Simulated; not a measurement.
According to the unnamed program at the LDA level (PAW), W in the bcc (W type) structure (Im-3m) relaxes to a = 3.136 Å.

Electronic character: metallic (no gap).

Measured, for comparison: a (Å) 3.160 [static lattice; 0 K; as given in Daniel Mejia-Rodriguez, S. B. Trickey, Physical review. B. (2018), arXiv:1807.09216] against 3.136. The calculation is for a static lattice.

Symmetry was held in the LDA relaxation. No spin polarisation was allowed. Spin–orbit coupling is left out wherever it is not named.

Potentials: the later of the program's two PAW sets.
